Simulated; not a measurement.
Question: Se (trigonal Se type, space group No. 152) is relaxed with the unnamed program at the r²SCAN+D4 level (PAW). What lattice parameters of the conventional cell result?

Answer: a = 4.359 Å, c = 5.015 Å.

Question: Give the free coordinates with the occupied sites.

Answer: In one choice of origin and axes:

```csv
atom,site,symmetry,x,y,z
Se,3b,.2.,0.7754,0.7754,0.5000
```

Question: Is it a metal or does it have a gap at this level?

Answer: A gap of 1.16 eV, indirect.

Measured, for comparison: gap (eV) 1.95 [optical gap; temperature not stated; as given in Hadeel Moustafa, Jiban Kangsabanik, Fabian Bertoldo et al., Physical Review Materials (2024), arXiv:2306.05092] against 1.16 (no spin–orbit coupling). The calculation is for a static lattice.

Space group P3_121 (trigonal Se type). Symmetry was held in the r²SCAN+D4 relaxation. Scalar-relativistic: spin–orbit coupling is off unless named, which matters more the heavier the elements.

Potentials: the later of the program's two PAW sets.
